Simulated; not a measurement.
Chalcopyrite AgGaS2, treated with RPBE (PAW).

Settings: plane-wave cutoff 520 eV, 8×8×8 k mesh, Fermi–Dirac smearing 0.01 eV, no spin polarisation, scalar-relativistic PAW data made under PBE.

A third-order Birch–Murnaghan fit to the energies gives V0 = 23.093 Å³/atom, B0 = 51.2 GPa, B′ = 5.0.

```tsv
V (Å³/atom)	P (GPa)
22.171	?
22.633	?
23.095	-0.004
23.557	?
24.019	-1.827
```

Estimate the withheld pressures from this fit; the answers are the runs' own values.


- 22.171, P (GPa): 2.310
- 22.633, P (GPa): 1.084
- 23.557, P (GPa): -0.970

The formula P = (3/2) B0 (x^(7/3) − x^(5/3)) [1 + (3/4)(B′ − 4)(x^(2/3) − 1)] with x = V0/V meets the computed pressures within 0.01 GPa when these rounded values are put in.

Shape and atoms are relaxed at each volume.

Measured, for comparison: bulk modulus 67 GPa (temperature not stated, not corrected to a static lattice, our sources range from 60.0 to 72.2; as tabulated in Toher et al. (2017), arXiv:1611.05714). Computed (rounded) less measured: bulk modulus not scored (sources differ).

Note: the bulk modulus comes from volumes at which shape and atoms were relaxed.

Static lattice: no zero-point or thermal effects.
